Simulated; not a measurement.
# Data sheet: SiC (DFT)

SiC:
Space group P6₃mc (No. 186); a = b = 3.0713 Å, c = 5.0364 Å, α = β = 90.00°, γ = 120.00°

```json
[
 {"atom": "Si", "site": "2b", "symmetry": "3m.", "x": "0.3333", "y": "0.6667", "z": "0.4995"},
 {"atom": "C", "site": "2b", "symmetry": "3m.", "x": "0.6667", "y": "0.3333", "z": "0.3755"}
]
```

Space group P6_3mc (No. 186), wurtzite; conventional cell a = b = 3.0713 Å, c = 5.0364 Å, α = β = 90.00°, γ = 120.00°.

Method: the unnamed program at the HSE06 level (PAW). Structure relaxed to zero pressure with the same functional. Other levels are named where they apply.

### Cell and energy

* **Volume per atom**: 10.29 Å³
* **Density**: 3.24 g/cm³

### Electronic structure

* **Band gap**: 3.17 eV (indirect)
* **Valence-band maximum**: at Γ
* **Conduction-band minimum**: at K (2 equivalent valleys)
* **Smallest direct gap on the standard path**: 5.07 eV

### Mechanics

Bulk modulus (Birch–Murnaghan fit): 233 GPa
Pressure derivative B′: 3.8

### Charges

Bader charges: Si +2.86, C -2.86 e

Measured values beside these (the calculation is for a static lattice, so differences also hold thermal and zero-point effects unless the basis says static lattice):

| quantity | measured | HSE06 | basis and source |
|---|---|---|---|
| gap (eV) | 3.33 | 3.17 | temperature not stated; as given in Daiki Deguchi, Kazunori Sato, Hiori Kino et al., Japanese Journal of Applied Physics (2016), arXiv:1512.06930 |
| a (Å) | 3.076 | 3.071 | room temperature; as given in Beate Paulus, Fa-Jian Shi, Hermann Stoll, Journal of Physics Condensed Matter (1997), arXiv:cond-mat/9701136 |
| c (Å) | 5.048 | 5.036 | room temperature; as given in Beate Paulus, Fa-Jian Shi, Hermann Stoll, Journal of Physics Condensed Matter (1997), arXiv:cond-mat/9701136 |

Symmetry was held in the HSE06 relaxation. The hybrid was solved on a coarse mesh, the path and, where they were found, the r²SCAN edge points; its band edges are the extreme levels among these.

Potentials: the earlier of the program's two PAW sets. The files were generated under PBE; for other functionals the program regenerates the frozen cores, and for LDA and PBEsol the local potential too.
